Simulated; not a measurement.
Question: BaO (rock salt, space group No. 225) is relaxed with PBE in a plane-wave PAW code. What lattice parameters of the conventional cell result?

Answer: a = 5.573 Å.

Question: Is it a metal or does it have a gap at this level?

Answer: A gap of 2.10 eV, direct.

Measured, for comparison: gap (eV) 4.40 [temperature not stated; as given in arXiv:2211.14644] against 2.10 (no spin–orbit coupling); a (Å) 5.540 [room temperature; 300 K; as given in Juan A. Santana, Jaron T. Krogel, Paul R. C. Kent et al., The Journal of Chemical Physics (2016), arXiv:1608.06321] against 5.573. The calculation is for a static lattice.

Space group Fm-3m (rock salt). The cell was relaxed with PBE under the symmetry of its start. Scalar-relativistic: spin–orbit coupling is off unless named, which matters more the heavier the elements.

Potentials: the later of the program's two PAW sets.
